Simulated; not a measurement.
# HF with CS2: structure and interaction energy, part 2 of 3

Gaussian basis.

## Step 8: wB97X-V/def2-TZVPPD

The inputs:

ab/in.yaml

```yaml
crystal:
  periodic: [false, false, false]
  atoms:
    - {symbol: F, position_ang: [-0.038507, -0.209157, -2.225495]}
    - {symbol: H, position_ang: [0.110896, 0.298482, -1.464593]}
    - {symbol: S, position_ang: [0.412188, 1.345187, 0.658789]}
    - {symbol: C, position_ang: [-0.025737, -0.034871, 1.230853]}
    - {symbol: S, position_ang: [-0.458840, -1.399541, 1.800444]}
basis:
  gaussian: {orbitals: "def2-TZVPPD.json"}
hamiltonian: {xc: {name: wB97X-V}}
```

a/in.yaml

```yaml
crystal:
  periodic: [false, false, false]
  atoms:
    - {symbol: F, position_ang: [-0.038507, -0.209157, -2.225495]}
    - {symbol: H, position_ang: [0.110896, 0.298482, -1.464593]}
basis:
  gaussian:
    orbitals: "def2-TZVPPD.json"
    ghost_atoms:
      - {symbol: S, position_ang: [0.412188, 1.345187, 0.658789]}
      - {symbol: C, position_ang: [-0.025737, -0.034871, 1.230853]}
      - {symbol: S, position_ang: [-0.458840, -1.399541, 1.800444]}
hamiltonian: {xc: {name: wB97X-V}}
```

b/in.yaml

```yaml
crystal:
  periodic: [false, false, false]
  atoms:
    - {symbol: S, position_ang: [0.412188, 1.345187, 0.658789]}
    - {symbol: C, position_ang: [-0.025737, -0.034871, 1.230853]}
    - {symbol: S, position_ang: [-0.458840, -1.399541, 1.800444]}
basis:
  gaussian:
    orbitals: "def2-TZVPPD.json"
    ghost_atoms:
      - {symbol: F, position_ang: [-0.038507, -0.209157, -2.225495]}
      - {symbol: H, position_ang: [0.110896, 0.298482, -1.464593]}
hamiltonian: {xc: {name: wB97X-V}}
```

One command serves all of them, each in its own folder.

Launch:

```sh
$ dft run in.yaml --threads 2 --pin off --events-out ev --progress --plain --max-ram 5222MiB
```

Log of ab, shortened:

```text
Functional definition: wB97X-V
  name "wB97X-V"
  cite "Mardirossian & Head-Gordon, Phys. Chem. Chem. Phys. 16, 9904 (2014) doi:10.1039/C3CP54374A"
  cite "Becke, J. Chem. Phys. 107, 8554 (1997) doi:10.1063/1.475007"
  cite "Vydrov & Van Voorhis, J. Chem. Phys. 133, 244103 (2010) doi:10.1063/1.3521275"
[...]
      + integral(e_c_pw_opposite_spin*poly(b97_u_opposite, cos0, cos1)) + vv10(b, c)
1108 factors; their error is unknown
241 factors; integrals over basis functions are off by at most 5.9e-5 eV
[...]
mean field -25438.46799404 eV, -934.8464559681 hartree, gradient 3.9e-5 eV, S^2 0.000000; 0 other end points of the search recorded, 0 dependent functions left out
reference -25438.46799094 eV, -934.8464558542 hartree; 24, 24 occupied and 172, 172 virtual orbitals, 1108 factors
Total energy: -25438.46799094 eV, -934.8464558542 hartree
```

Log of a, shortened:

```text
Functional definition: wB97X-V
  name "wB97X-V"
  cite "Mardirossian & Head-Gordon, Phys. Chem. Chem. Phys. 16, 9904 (2014) doi:10.1039/C3CP54374A"
  cite "Becke, J. Chem. Phys. 107, 8554 (1997) doi:10.1063/1.475007"
  cite "Vydrov & Van Voorhis, J. Chem. Phys. 133, 244103 (2010) doi:10.1063/1.3521275"
[...]
      + integral(e_c_pw_opposite_spin*poly(b97_u_opposite, cos0, cos1)) + vv10(b, c)
1042 factors; their error is unknown
234 factors; integrals over basis functions are off by at most 5.7e-5 eV
[...]
mean field -2733.56411038 eV, -100.4566281802 hartree, gradient 1.2e-5 eV, S^2 0.000000; 0 other end points of the search recorded, 0 dependent functions left out
reference -2733.56410870 eV, -100.4566281185 hartree; 5, 5 occupied and 191, 191 virtual orbitals, 1042 factors
Total energy: -2733.56410870 eV, -100.4566281185 hartree
```

Log of b, shortened:

```text
Functional definition: wB97X-V
  name "wB97X-V"
  cite "Mardirossian & Head-Gordon, Phys. Chem. Chem. Phys. 16, 9904 (2014) doi:10.1039/C3CP54374A"
  cite "Becke, J. Chem. Phys. 107, 8554 (1997) doi:10.1063/1.475007"
  cite "Vydrov & Van Voorhis, J. Chem. Phys. 133, 244103 (2010) doi:10.1063/1.3521275"
[...]
      + integral(e_c_pw_opposite_spin*poly(b97_u_opposite, cos0, cos1)) + vv10(b, c)
1096 factors; their error is unknown
240 factors; integrals over basis functions are off by at most 6.0e-5 eV
[...]
mean field -22704.80871447 eV, -834.3863303848 hartree, gradient 5.3e-5 eV, S^2 0.000000; 0 other end points of the search recorded, 0 dependent functions left out
reference -22704.80871163 eV, -834.3863302802 hartree; 19, 19 occupied and 177, 177 virtual orbitals, 1096 factors
Total energy: -22704.80871163 eV, -834.3863302802 hartree
```

Times: 7 s (ab), 4.1 s (a), 6 s (b) on 2 threads, shared host; peak memory 0.44 GiB.

E(ab) − E(a) − E(b) = -9.18 kJ/mol.

## Step 9: wB97M-V/def2-TZVPPD

Each input of step 8 (ab, a, b) changes in the same lines:

```diff
-hamiltonian: {xc: {name: wB97X-V}}
+hamiltonian: {xc: {name: wB97M-V}}
```

One command serves all of them, each in its own folder.

Launch:

```sh
$ dft run in.yaml --threads 2 --pin off --events-out ev --progress --plain --max-ram 5222MiB
```

Output in ab, shortened:

```text
Functional definition: wB97M-V
  name "wB97M-V"
  cite "Mardirossian & Head-Gordon, J. Chem. Phys. 144, 214110 (2016) doi:10.1063/1.4952647"
  cite "Becke, J. Chem. Phys. 107, 8554 (1997) doi:10.1063/1.475007"
  cite "Vydrov & Van Voorhis, J. Chem. Phys. 133, 244103 (2010) doi:10.1063/1.3521275"
  # Of w^i u^j: cxij and so on, Table III.
[...]
  gx(w, u) = 1 - cx + cx01*u + cx10*w
[...]
      + integral(e_c_pw_mod_opposite_spin*gos(b97_w_opposite, b97_u_opposite)) + vv10(b, c)
1066 factors; their error is unknown
241 factors; integrals over basis functions are off by at most 5.9e-5 eV
[...]
mean field -25441.12997675 eV, -934.9442820282 hartree, gradient 7.1e-5 eV, S^2 0.000000; 0 other end points of the search recorded, 0 dependent functions left out
reference -25441.13005956 eV, -934.9442850713 hartree; 24, 24 occupied and 172, 172 virtual orbitals, 1066 factors
Total energy: -25441.13005956 eV, -934.9442850713 hartree
```

Log of a, shortened:

```text
Functional definition: wB97M-V
  name "wB97M-V"
  cite "Mardirossian & Head-Gordon, J. Chem. Phys. 144, 214110 (2016) doi:10.1063/1.4952647"
  cite "Becke, J. Chem. Phys. 107, 8554 (1997) doi:10.1063/1.475007"
  cite "Vydrov & Van Voorhis, J. Chem. Phys. 133, 244103 (2010) doi:10.1063/1.3521275"
  # Of w^i u^j: cxij and so on, Table III.
[...]
  gx(w, u) = 1 - cx + cx01*u + cx10*w
[...]
      + integral(e_c_pw_mod_opposite_spin*gos(b97_w_opposite, b97_u_opposite)) + vv10(b, c)
1042 factors; their error is unknown
234 factors; integrals over basis functions are off by at most 5.7e-5 eV
[...]
mean field -2733.75146481 eV, -100.4635133284 hartree, gradient 2.4e-5 eV, S^2 0.000000; 0 other end points of the search recorded, 0 dependent functions left out
reference -2733.75150609 eV, -100.4635148456 hartree; 5, 5 occupied and 191, 191 virtual orbitals, 1042 factors
Total energy: -2733.75150609 eV, -100.4635148456 hartree
```

Log of b, shortened:

```text
Functional definition: wB97M-V
  name "wB97M-V"
  cite "Mardirossian & Head-Gordon, J. Chem. Phys. 144, 214110 (2016) doi:10.1063/1.4952647"
  cite "Becke, J. Chem. Phys. 107, 8554 (1997) doi:10.1063/1.475007"
  cite "Vydrov & Van Voorhis, J. Chem. Phys. 133, 244103 (2010) doi:10.1063/1.3521275"
  # Of w^i u^j: cxij and so on, Table III.
[...]
  gx(w, u) = 1 - cx + cx01*u + cx10*w
[...]
      + integral(e_c_pw_mod_opposite_spin*gos(b97_w_opposite, b97_u_opposite)) + vv10(b, c)
1054 factors; their error is unknown
240 factors; integrals over basis functions are off by at most 6.0e-5 eV
[...]
mean field -22707.28247384 eV, -834.4772393646 hartree, gradient 7.7e-5 eV, S^2 0.000000; 0 other end points of the search recorded, 0 dependent functions left out
reference -22707.28255273 eV, -834.4772422637 hartree; 19, 19 occupied and 177, 177 virtual orbitals, 1054 factors
Total energy: -22707.28255273 eV, -834.4772422637 hartree
```

Wall times: 8.5 s (ab), 3.9 s (a), 7 s (b) on 2 threads, shared host; peak memory 0.56 GiB.

E(ab) − E(a) − E(b) = -9.26 kJ/mol.

## Step 10: B2PLYP/def2-TZVPPD

Each input of step 9 (ab, a, b) changes in the same lines:

```diff
-hamiltonian: {xc: {name: wB97M-V}}
+hamiltonian: {xc: {name: B2PLYP}}
```

The same command starts each run, in its folder.

Launch:

```sh
$ dft run in.yaml --threads 2 --pin off --events-out ev --progress --plain --max-ram 5222MiB
```

ab printed, shortened:

```text
Functional definition: B2PLYP
  name "B2PLYP"
  cite "Grimme, J. Chem. Phys. 124, 034108 (2006) doi:10.1063/1.2148954"
  cite "Becke, Phys. Rev. A 38, 3098 (1988) doi:10.1103/PhysRevA.38.3098"
  cite "Lee, Yang & Parr, Phys. Rev. B 37, 785 (1988) doi:10.1103/PhysRevB.37.785"
[...]
1175 factors; integrals over basis functions are off by at most 8.2e-4 eV
[...]
mean field -25427.40385678 eV, -934.4398564234 hartree, gradient 5.9e-6 eV, S^2 0.000000; 0 other end points of the search recorded, 0 dependent functions left out
12 core orbitals not correlated: weight in the atoms' cores, before any rotation towards them, 1.000 or more for the frozen orbitals, at most 0.000 for the correlated occupied ones
reference -25427.40404201 eV, -934.4398632304 hartree; 12, 12 occupied and 172, 172 virtual orbitals, 1175 factors
second order -25.96517159 eV of doubles, -0.00000000 eV of singles
Total energy: -25434.41463834 eV, -934.6974978936 hartree
```

a printed, shortened:

```text
Functional definition: B2PLYP
  name "B2PLYP"
  cite "Grimme, J. Chem. Phys. 124, 034108 (2006) doi:10.1063/1.2148954"
  cite "Becke, Phys. Rev. A 38, 3098 (1988) doi:10.1103/PhysRevA.38.3098"
  cite "Lee, Yang & Parr, Phys. Rev. B 37, 785 (1988) doi:10.1103/PhysRevB.37.785"
[...]
1177 factors; integrals over basis functions are off by at most 8.2e-4 eV
[...]
mean field -2730.76831229 eV, -100.3538844956 hartree, gradient 1.7e-6 eV, S^2 0.000000; 0 other end points of the search recorded, 0 dependent functions left out
1 core orbitals not correlated: weight in the atoms' cores, before any rotation towards them, 1.000 or more for the frozen orbitals, at most 0.000 for the correlated occupied ones
reference -2730.76841570 eV, -100.3538882956 hartree; 4, 4 occupied and 191, 191 virtual orbitals, 1177 factors
second order -8.73138331 eV of doubles, -0.00000000 eV of singles
Total energy: -2733.12588919 eV, -100.4405238486 hartree
```

Log of b, shortened:

```text
Functional definition: B2PLYP
  name "B2PLYP"
  cite "Grimme, J. Chem. Phys. 124, 034108 (2006) doi:10.1063/1.2148954"
  cite "Becke, Phys. Rev. A 38, 3098 (1988) doi:10.1103/PhysRevA.38.3098"
  cite "Lee, Yang & Parr, Phys. Rev. B 37, 785 (1988) doi:10.1103/PhysRevB.37.785"
[...]
1171 factors; integrals over basis functions are off by at most 8.1e-4 eV
[...]
mean field -22696.59468001 eV, -834.0844701860 hartree, gradient 2.3e-6 eV, S^2 0.000000; 0 other end points of the search recorded, 0 dependent functions left out
11 core orbitals not correlated: weight in the atoms' cores, before any rotation towards them, 1.000 or more for the frozen orbitals, at most 0.000 for the correlated occupied ones
reference -22696.59484649 eV, -834.0844763039 hartree; 8, 8 occupied and 177, 177 virtual orbitals, 1171 factors
second order -17.13518454 eV of doubles, -0.00000000 eV of singles
Total energy: -22701.22134631 eV, -834.2544970366 hartree
```

They took 5.5 s (ab), 2.6 s (a), 4.9 s (b) on 2 threads, shared host.

Interaction energy, ab − a − b: -6.50 kJ/mol.

## Step 11: BLYP-D4/def2-TZVPPD

The same edit goes into each in.yaml of step 10 (ab, a, b):

```diff
-hamiltonian: {xc: {name: B2PLYP}}
+hamiltonian: {xc: {name: BLYP}, dispersion: d4}
```

The same command starts each run, in its folder.

Launch:

```sh
$ dft run in.yaml --threads 2 --pin off --events-out ev --progress --plain --max-ram 5222MiB
```

Log of ab, shortened:

```text
Functional definition: BLYP
  name "BLYP"
  cite "Becke, Phys. Rev. A 38, 3098 (1988) doi:10.1103/PhysRevA.38.3098"
  cite "Lee, Yang & Parr, Phys. Rev. B 37, 785 (1988) doi:10.1103/PhysRevB.37.785"
[...]
1066 factors; their error is unknown
[...]
mean field -25443.23104480 eV, -935.0214948549 hartree, gradient 5.7e-5 eV, S^2 0.000000; 0 other end points of the search recorded, 0 dependent functions left out
reference -25443.23143298 eV, -935.0215091203 hartree; 24, 24 occupied and 172, 172 virtual orbitals, 1066 factors
Total energy: -25443.46427633 eV, -935.0300659556 hartree
```

Output in a, shortened:

```text
Functional definition: BLYP
  name "BLYP"
  cite "Becke, Phys. Rev. A 38, 3098 (1988) doi:10.1103/PhysRevA.38.3098"
  cite "Lee, Yang & Parr, Phys. Rev. B 37, 785 (1988) doi:10.1103/PhysRevB.37.785"
[...]
1042 factors; their error is unknown
[...]
mean field -2734.33359578 eV, -100.4849062469 hartree, gradient 4.6e-5 eV, S^2 0.000000; 0 other end points of the search recorded, 0 dependent functions left out
reference -2734.33382580 eV, -100.4849147001 hartree; 5, 5 occupied and 191, 191 virtual orbitals, 1042 factors
Total energy: -2734.33841449 eV, -100.4850833312 hartree
```

b printed, shortened:

```text
Functional definition: BLYP
  name "BLYP"
  cite "Becke, Phys. Rev. A 38, 3098 (1988) doi:10.1103/PhysRevA.38.3098"
  cite "Lee, Yang & Parr, Phys. Rev. B 37, 785 (1988) doi:10.1103/PhysRevB.37.785"
[...]
1054 factors; their error is unknown
[...]
mean field -22708.85135533 eV, -834.5348946959 hartree, gradient 5.2e-5 eV, S^2 0.000000; 0 other end points of the search recorded, 0 dependent functions left out
reference -22708.85170888 eV, -834.5349076887 hartree; 19, 19 occupied and 177, 177 virtual orbitals, 1054 factors
Total energy: -22709.02448360 eV, -834.5412570428 hartree
```

Times: 2.4 s (ab), 1.4 s (a), 2.4 s (b) on 2 threads, shared host.

E(ab) − E(a) − E(b) = -9.78 kJ/mol.

## Step 12: revPBE-D4/def2-TZVPPD

Each input of step 11 (ab, a, b) changes in the same lines:

```diff
-hamiltonian: {xc: {name: BLYP}, dispersion: d4}
+hamiltonian: {xc: {name: revPBE}, dispersion: d4}
```

The same command starts each run, in its folder.

Launch:

```sh
$ dft run in.yaml --threads 2 --pin off --events-out ev --progress --plain --max-ram 5222MiB
```

ab printed, shortened:

```text
Functional definition: revPBE
  name "revPBE"
  cite "Zhang & Yang, Phys. Rev. Lett. 80, 890 (1998) doi:10.1103/PhysRevLett.80.890"
  cite "Perdew, Burke & Ernzerhof, Phys. Rev. Lett. 77, 3865 (1996) doi:10.1103/PhysRevLett.77.3865"
[...]
1066 factors; their error is unknown
[...]
mean field -25438.59948873 eV, -934.8512883086 hartree, gradient 2.8e-5 eV, S^2 0.000000; 0 other end points of the search recorded, 0 dependent functions left out
reference -25438.59957155 eV, -934.8512913523 hartree; 24, 24 occupied and 172, 172 virtual orbitals, 1066 factors
Total energy: -25438.89522717 eV, -934.8621564960 hartree
```

a printed, shortened:

```text
Functional definition: revPBE
  name "revPBE"
  cite "Zhang & Yang, Phys. Rev. Lett. 80, 890 (1998) doi:10.1103/PhysRevLett.80.890"
  cite "Perdew, Burke & Ernzerhof, Phys. Rev. Lett. 77, 3865 (1996) doi:10.1103/PhysRevLett.77.3865"
[...]
1042 factors; their error is unknown
[...]
mean field -2733.68216361 eV, -100.4609665564 hartree, gradient 1.2e-5 eV, S^2 0.000000; 0 other end points of the search recorded, 0 dependent functions left out
reference -2733.68220677 eV, -100.4609681426 hartree; 5, 5 occupied and 191, 191 virtual orbitals, 1042 factors
Total energy: -2733.69164255 eV, -100.4613149010 hartree
```

b printed, shortened:

```text
Functional definition: revPBE
  name "revPBE"
  cite "Zhang & Yang, Phys. Rev. Lett. 80, 890 (1998) doi:10.1103/PhysRevLett.80.890"
  cite "Perdew, Burke & Ernzerhof, Phys. Rev. Lett. 77, 3865 (1996) doi:10.1103/PhysRevLett.77.3865"
[...]
1054 factors; their error is unknown
[...]
mean field -22704.88508646 eV, -834.3891370037 hartree, gradient 6.1e-5 eV, S^2 0.000000; 0 other end points of the search recorded, 0 dependent functions left out
reference -22704.88516467 eV, -834.3891398777 hartree; 19, 19 occupied and 177, 177 virtual orbitals, 1054 factors
Total energy: -22705.10479916 eV, -834.3972112963 hartree
```

Wall times: 1.8 s (ab), 1.2 s (a), 2 s (b) on 2 threads, shared host.

E(ab) − E(a) − E(b) = -9.53 kJ/mol.

## Step 13: B97M-V/def2-TZVPPD

Each input of step 12 (ab, a, b) changes in the same lines:

```diff
-hamiltonian: {xc: {name: revPBE}, dispersion: d4}
+hamiltonian: {xc: {name: B97M-V}}
```

One command serves all of them, each in its own folder.

Launch:

```sh
$ dft run in.yaml --threads 2 --pin off --events-out ev --progress --plain --max-ram 5222MiB
```

Log of ab, shortened:

```text
Functional definition: B97M-V
  name "B97M-V"
  cite "Mardirossian & Head-Gordon, J. Chem. Phys. 142, 074111 (2015) doi:10.1063/1.4907719"
  cite "Becke, J. Chem. Phys. 107, 8554 (1997) doi:10.1063/1.475007"
  cite "Vydrov & Van Voorhis, J. Chem. Phys. 133, 244103 (2010) doi:10.1063/1.3521275"
  # Of w^i u^j: cxij and so on, Table III.
[...]
  gx(w, u) = cx00 + cx01*u + cx02*u^2 + (cx10 + cx11*u)*w
[...]
  gos(w, u) = cos00 + cos01*u + cos03*u^3 + cos10*w + cos32*w^3*u^2
[...]
      + integral(e_c_pw_mod_opposite_spin*gos(b97_w_opposite, b97_u_opposite)) + vv10(b, c)
1066 factors; their error is unknown
[...]
mean field -25436.96001586 eV, -934.7910387922 hartree, gradient 3.1e-5 eV, S^2 0.000000; 0 other end points of the search recorded, 0 dependent functions left out
reference -25436.96011086 eV, -934.7910422833 hartree; 24, 24 occupied and 172, 172 virtual orbitals, 1066 factors
Total energy: -25436.96011086 eV, -934.7910422833 hartree
```

a printed, shortened:

```text
Functional definition: B97M-V
  name "B97M-V"
  cite "Mardirossian & Head-Gordon, J. Chem. Phys. 142, 074111 (2015) doi:10.1063/1.4907719"
  cite "Becke, J. Chem. Phys. 107, 8554 (1997) doi:10.1063/1.475007"
  cite "Vydrov & Van Voorhis, J. Chem. Phys. 133, 244103 (2010) doi:10.1063/1.3521275"
  # Of w^i u^j: cxij and so on, Table III.
[...]
  gx(w, u) = cx00 + cx01*u + cx02*u^2 + (cx10 + cx11*u)*w
[...]
  gos(w, u) = cos00 + cos01*u + cos03*u^3 + cos10*w + cos32*w^3*u^2
[...]
      + integral(e_c_pw_mod_opposite_spin*gos(b97_w_opposite, b97_u_opposite)) + vv10(b, c)
1042 factors; their error is unknown
[...]
mean field -2733.45682083 eV, -100.4526853620 hartree, gradient 2.1e-5 eV, S^2 0.000000; 0 other end points of the search recorded, 0 dependent functions left out
reference -2733.45687051 eV, -100.4526871877 hartree; 5, 5 occupied and 191, 191 virtual orbitals, 1042 factors
Total energy: -2733.45687051 eV, -100.4526871877 hartree
```

b printed, shortened:

```text
Functional definition: B97M-V
  name "B97M-V"
  cite "Mardirossian & Head-Gordon, J. Chem. Phys. 142, 074111 (2015) doi:10.1063/1.4907719"
  cite "Becke, J. Chem. Phys. 107, 8554 (1997) doi:10.1063/1.475007"
  cite "Vydrov & Van Voorhis, J. Chem. Phys. 133, 244103 (2010) doi:10.1063/1.3521275"
  # Of w^i u^j: cxij and so on, Table III.
[...]
  gx(w, u) = cx00 + cx01*u + cx02*u^2 + (cx10 + cx11*u)*w
[...]
  gos(w, u) = cos00 + cos01*u + cos03*u^3 + cos10*w + cos32*w^3*u^2
[...]
      + integral(e_c_pw_mod_opposite_spin*gos(b97_w_opposite, b97_u_opposite)) + vv10(b, c)
1054 factors; their error is unknown
[...]
mean field -22703.40741647 eV, -834.3348336332 hartree, gradient 5.6e-5 eV, S^2 0.000000; 0 other end points of the search recorded, 0 dependent functions left out
reference -22703.40750458 eV, -834.3348368710 hartree; 19, 19 occupied and 177, 177 virtual orbitals, 1054 factors
Total energy: -22703.40750458 eV, -834.3348368710 hartree
```

They took 8.5 s (ab), 4 s (a), 6.5 s (b) on 2 threads, shared host.

E(ab) − E(a) − E(b) = -9.24 kJ/mol.

## Step 14: HSE06-D4/def2-TZVPPD

Each input of step 13 (ab, a, b) changes in the same lines:

```diff
-hamiltonian: {xc: {name: B97M-V}}
+hamiltonian: {xc: hse06, dispersion: d4}
```

One command serves all of them, each in its own folder.

Launch:

```sh
$ dft run in.yaml --threads 2 --pin off --events-out ev --progress --plain --max-ram 5222MiB
```

Output in ab, shortened:

```text
Functional definition: HSE06
  name "HSE06"
  cite "Heyd, Scuseria & Ernzerhof, J. Chem. Phys. 118, 8207 (2003) doi:10.1063/1.1564060"
  cite "Krukau, Vydrov, Izmaylov & Scuseria, J. Chem. Phys. 125, 224106 (2006) doi:10.1063/1.2404663"
  cite "Heyd & Scuseria, J. Chem. Phys. 120, 7274 (2004) doi:10.1063/1.1668634"
  cite "Ernzerhof & Perdew, J. Chem. Phys. 109, 3313 (1998) doi:10.1063/1.476928"
[...]
1142 factors; their error is unknown
78 factors; integrals over basis functions are off by at most 5.3e-5 eV
[...]
mean field -25431.37774922 eV, -934.5858942768 hartree, gradient 6.3e-5 eV, S^2 0.000000; 0 other end points of the search recorded, 0 dependent functions left out
reference -25431.37781494 eV, -934.5858966919 hartree; 24, 24 occupied and 172, 172 virtual orbitals, 1142 factors
Total energy: -25431.46366644 eV, -934.5890516764 hartree
```

a printed, shortened:

```text
Functional definition: HSE06
  name "HSE06"
  cite "Heyd, Scuseria & Ernzerhof, J. Chem. Phys. 118, 8207 (2003) doi:10.1063/1.1564060"
  cite "Krukau, Vydrov, Izmaylov & Scuseria, J. Chem. Phys. 125, 224106 (2006) doi:10.1063/1.2404663"
  cite "Heyd & Scuseria, J. Chem. Phys. 120, 7274 (2004) doi:10.1063/1.1668634"
  cite "Ernzerhof & Perdew, J. Chem. Phys. 109, 3313 (1998) doi:10.1063/1.476928"
[...]
1042 factors; their error is unknown
79 factors; integrals over basis functions are off by at most 3.3e-5 eV
[...]
mean field -2731.80914627 eV, -100.3921344386 hartree, gradient 2.6e-5 eV, S^2 0.000000; 0 other end points of the search recorded, 0 dependent functions left out
reference -2731.80918096 eV, -100.3921357136 hartree; 5, 5 occupied and 191, 191 virtual orbitals, 1042 factors
Total energy: -2731.81054031 eV, -100.3921856688 hartree
```

Output in b, shortened:

```text
Functional definition: HSE06
  name "HSE06"
  cite "Heyd, Scuseria & Ernzerhof, J. Chem. Phys. 118, 8207 (2003) doi:10.1063/1.1564060"
  cite "Krukau, Vydrov, Izmaylov & Scuseria, J. Chem. Phys. 125, 224106 (2006) doi:10.1063/1.2404663"
  cite "Heyd & Scuseria, J. Chem. Phys. 120, 7274 (2004) doi:10.1063/1.1668634"
  cite "Ernzerhof & Perdew, J. Chem. Phys. 109, 3313 (1998) doi:10.1063/1.476928"
[...]
1130 factors; their error is unknown
74 factors; integrals over basis functions are off by at most 5.3e-5 eV
[...]
mean field -22699.48454184 eV, -834.1906706493 hartree, gradient 1.2e-5 eV, S^2 0.000000; 0 other end points of the search recorded, 0 dependent functions left out
reference -22699.48460212 eV, -834.1906728648 hartree; 19, 19 occupied and 177, 177 virtual orbitals, 1130 factors
Total energy: -22699.54528477 eV, -834.1929029108 hartree
```

They took 3.1 s (ab), 1.5 s (a), 2.6 s (b) on 2 threads, shared host.

E(ab) − E(a) − E(b) = -10.41 kJ/mol.

(Continued in part 3 of 3.)
